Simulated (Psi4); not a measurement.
# B3LYP/6-31G(d) (spherical functions) run of C3H6 (propene)

Aim: the vertical singlet–triplet gap of C3H6 (propene) at B3LYP/6-31G* (spherical functions), from 2 runs. 

The results are computed with Psi4 1.11.

2 further runs of the same task are left out: 2 set aside as unsound or not needed.

**What was measured.**

From NIST CCCBDB, for the gas: dipole moment 0.36 D.

The runs below are set against these values where they give the same quantity.

## 1. The molecule

The species is C3H6 (9 atoms), meant as a singlet with charge 0. SMILES: `C=CC`. The coordinates come from a PBE0-D4/def2-TZVP relaxation.

Bond lengths: C1–C2 1.325 Å, C2–C3 1.490 Å, C1–H4 1.086 Å, C1–H5 1.084 Å, C2–H6 1.088 Å, C3–H7 1.095 Å, C3–H8 1.095 Å, C3–H9 1.092 Å. Some angles: C1–C2–C3 125.1°, C1–C2–H6 118.7°, C3–C2–H6 116.2°, C2–C1–H4 121.4°, C2–C1–H5 121.6°, C2–C3–H7 111.0°, C2–C3–H8 111.0°, C2–C3–H9 111.5°, H4–C1–H5 117.0°, H7–C3–H8 106.6°.

## 2. The energy at B3LYP/6-31G(d) (spherical functions)

Contents of job.py:

```python
import psi4

psi4.set_memory(1600000000)
psi4.set_num_threads(1)
psi4.core.set_output_file('c3h6.out', False)

molecule = psi4.geometry("""
0 1
C     -1.129400     0.554100    -0.580200
C      0.157600     0.266300    -0.447400
C      0.744900    -0.543600     0.656400
H     -1.864800     0.202700     0.137400
H     -1.495500     1.149800    -1.408200
H      0.857000     0.641500    -1.192300
H      1.261600    -1.425300     0.264300
H      1.490400     0.033400     1.212800
H     -0.021900    -0.879100     1.357300
symmetry c1
no_reorient
no_com
""")

psi4.set_options({
    'basis': '6-31G*',
    'puream': True,
    'e_convergence': 1e-09,
    'd_convergence': 1e-08,
    'scf_type': 'pk',
    'dft_radial_points': 99,
    'dft_spherical_points': 590,
})

result, w = psi4.energy('b3lyp', return_wfn=True)
psi4.oeprop(w, 'MAYER_INDICES', 'WIBERG_LOWDIN_INDICES', 'DIPOLE', title='B3LYP')
print(f'total energy {result:.8f} hartree = {result * 27.211386:.5f} eV')
for k, v in sorted(psi4.core.scalar_variables().items()):
    print(f'{k:45s} {v:18.10f}')
```

Started as:

```console
$ python job.py
```

c3h6.out:

```text
[...]
  Running in c1 symmetry.
[...]
  Nuclear repulsion =   70.998120861376321
[...]
  Multiplicity = 1
[...]
  Nalpha       = 12
  Nbeta        = 12
[...]
    Number of basis functions: 54
[...]
   @RKS iter   1:  -117.63065710383574   -3.14570e-01   1.28556e-02 ADIIS/DIIS
[...]
   @RKS iter  10:  -117.90497372996035   -1.36993e-11   9.17286e-09 DIIS
[...]
    Orbital Energies [Eh]
    ---------------------
    Doubly Occupied:
       1A    -10.178652     2A    -10.170389     3A    -10.163793
       4A     -0.782731     5A     -0.681532     6A     -0.550052
       7A     -0.463546     8A     -0.416998     9A     -0.410118
      10A     -0.368156    11A     -0.342585    12A     -0.250268
[...]
  @RKS Final Energy:  -117.90497372996035
   => Energetics <=
    Nuclear Repulsion Energy =             70.9981208613763215
    One-Electron Energy =                -297.4685911497551842
    Two-Electron Energy =                 123.5524635910179398
    DFT Exchange-Correlation Energy =     -14.9869670325994218
    Empirical Dispersion Energy =           0.0000000000000000
    VV10 Nonlocal Energy =                  0.0000000000000000
    Total Energy =                       -117.9049737299603464
[...]
 Multipole Moments:
 ------------------------------------------------------------------------------------
     Multipole            Electronic (a.u.)      Nuclear  (a.u.)        Total (a.u.)
 ------------------------------------------------------------------------------------
 L = 1.  Multiply by 2.5417464519 to convert [e a0] to [Debye]
 Dipole X            :          2.2699055           -2.1440833            0.1258223
 Dipole Y            :         -2.6645535            2.6150030           -0.0495505
 Dipole Z            :          3.5530693           -3.5071427            0.0459266
 Magnitude           :                                                    0.1428137
[...]
```

Standard output:

```text
total energy -117.90497373 hartree = -3208.35775 eV
CURRENT ENERGY                                   -117.9049737300
CURRENT REFERENCE ENERGY                         -117.9049737300
DD SOLVATION ENERGY                                 0.0000000000
DFT FUNCTIONAL TOTAL ENERGY                      -117.9049737300
DFT TOTAL ENERGY                                 -117.9049737300
DFT VV10 ENERGY                                     0.0000000000
DFT XC ENERGY                                     -14.9869670326
GRID ELECTRONS ALPHA                               12.0000002442
GRID ELECTRONS BETA                                12.0000002442
GRID ELECTRONS TOTAL                               24.0000004885
NUCLEAR REPULSION ENERGY                           70.9981208614
ONE-ELECTRON ENERGY                              -297.4685911498
PCM POLARIZATION ENERGY                             0.0000000000
PE ENERGY                                           0.0000000000
SCF ITERATION ENERGY                             -117.9049737300
SCF ITERATIONS                                     10.0000000000
SCF TOTAL ENERGY                                 -117.9049737300
TWO-ELECTRON ENERGY                               123.5524635910
XC GRID RADIAL POINTS                              99.0000000000
XC GRID SPHERICAL POINTS                          590.0000000000
XC GRID TOTAL POINTS                           495162.0000000000
```

It took 14 s on 1 thread of Intel Xeon Platinum 8375C at 2.90GHz (Ice Lake), shared host; peak memory 0.99 GiB.

## 3. The triplet: energy and forces at UB3LYP/6-31G(d) (spherical functions)

Contents of calc.py:

```python
import psi4

psi4.set_memory('1600 MB')
psi4.set_num_threads(1)
psi4.core.set_output_file('output.dat', False)

molecule = psi4.geometry("""
0 3
C     -1.129400     0.554100    -0.580200
C      0.157600     0.266300    -0.447400
C      0.744900    -0.543600     0.656400
H     -1.864800     0.202700     0.137400
H     -1.495500     1.149800    -1.408200
H      0.857000     0.641500    -1.192300
H      1.261600    -1.425300     0.264300
H      1.490400     0.033400     1.212800
H     -0.021900    -0.879100     1.357300
symmetry c1
no_reorient
no_com
""")

options = {'reference': 'uks', 'puream': True, 'e_convergence': 1e-09, 'd_convergence': 1e-08, 'scf_type': 'pk', 'dft_radial_points': 99, 'dft_spherical_points': 590, 'maxiter': 100}
psi4.set_options(options)

E, wfn = psi4.gradient("b3lyp/6-31G*", molecule=molecule, return_wfn=True)
psi4.oeprop(wfn, "LOWDIN_CHARGES", "WIBERG_LOWDIN_INDICES", "QUADRUPOLE", title="B3LYP")
print('gradient / Eh bohr^-1')
print(E.np.round(6))
print(f'energy = {wfn.energy():.10f} Eh')
```

Started as:

```console
$ python calc.py
```

output.dat:

```text
[...]
  Running in c1 symmetry.
[...]
  Nuclear repulsion =   70.998120861376321
[...]
  Multiplicity = 3
[...]
  Nalpha       = 13
  Nbeta        = 11
[...]
    Number of basis functions: 54
[...]
   @UKS iter   1:  -117.46514044091070   -1.49053e-01   1.26564e-02 ADIIS/DIIS
[...]
   @UKS iter  12:  -117.73749061715553   -2.28795e-12   7.78770e-09 DIIS
[...]
   @S^2 Observed:                2.006566000E+00
[...]
  @UKS Final Energy:  -117.73749061715553
   => Energetics <=
    Nuclear Repulsion Energy =             70.9981208613763215
    One-Electron Energy =                -297.2340959017261639
    Two-Electron Energy =                 123.5312826992375932
    DFT Exchange-Correlation Energy =     -15.0327982760432750
    Empirical Dispersion Energy =           0.0000000000000000
    VV10 Nonlocal Energy =                  0.0000000000000000
    Total Energy =                       -117.7374906171555295
[...]
  -Total Gradient:
     Atom            X                  Y                   Z
    ------   -----------------  -----------------  -----------------
       1        0.201600315499    -0.043145702523     0.017833932967
       2       -0.204719874797     0.042953189315    -0.016784941943
       3        0.007639852856    -0.006480919520     0.008060605580
       4        0.002491785491    -0.001321683826     0.001413249595
       5        0.003289386674    -0.000035599191    -0.000720189965
       6       -0.002051068514     0.000973752718    -0.001020765121
       7       -0.004238304233     0.006040510767    -0.000905022899
       8       -0.005240143032    -0.000547156048    -0.005176839547
       9        0.001228262398     0.001563483379    -0.002699884844
[...]
 Multipole Moments:
 ------------------------------------------------------------------------------------
     Multipole            Electronic (a.u.)      Nuclear  (a.u.)        Total (a.u.)
 ------------------------------------------------------------------------------------
 L = 1.  Multiply by 2.5417464519 to convert [e a0] to [Debye]
 Dipole X            :          2.2286153           -2.1440833            0.0845321
 Dipole Y            :         -2.6570512            2.6150030           -0.0420482
 Dipole Z            :          3.5514933           -3.5071427            0.0443506
 Magnitude           :                                                    0.1043106
 L = 2.  Multiply by 1.3450342976 to convert [e a0^2] to [Debye ang]
 Quadrupole XX       :        -91.1638319           76.3972305          -14.7666015
 Quadrupole XY       :         32.8977412          -32.8875001            0.0102411
[...]
```

Standard output:

```text
gradient / Eh bohr^-1
[[ 2.0160e-01 -4.3146e-02  1.7834e-02]
 [-2.0472e-01  4.2953e-02 -1.6785e-02]
 [ 7.6400e-03 -6.4810e-03  8.0610e-03]
 [ 2.4920e-03 -1.3220e-03  1.4130e-03]
 [ 3.2890e-03 -3.6000e-05 -7.2000e-04]
 [-2.0510e-03  9.7400e-04 -1.0210e-03]
 [-4.2380e-03  6.0410e-03 -9.0500e-04]
 [-5.2400e-03 -5.4700e-04 -5.1770e-03]
 [ 1.2280e-03  1.5630e-03 -2.7000e-03]]
energy = -117.7374906172 Eh
```

Run time: 26 s. Hardware: 1 thread of Intel Xeon Platinum 8375C at 2.90GHz (Ice Lake), shared host; peak memory 1 GiB.

## 4. What came out

Level: B3LYP/6-31G* (spherical functions).

```
                                        quantity          value
                           singlet: total energy  -117.90497 Eh
                          singlet: dipole moment         0.36 D
                            singlet: HOMO energy       -6.81 eV
                            singlet: LUMO energy        0.83 eV
                          singlet: HOMO–LUMO gap        7.64 eV
                           triplet: total energy  -117.73749 Eh
                          triplet: dipole moment         0.27 D
     triplet: HOMO energy (highest over α and β)       -2.30 eV
                                   triplet: ⟨S²⟩          2.007
               triplet: largest force on an atom    10.791 eV/Å
vertical energy of the triplet above the singlet       4.557 eV
```

At this shape the triplet lies 4.56 eV (440 kJ/mol) above the singlet. At B3LYP/6-31G*: Experiment gives 0.36 D for the dipole moment (NIST CCCBDB), so the computed value is within 0.01 D.
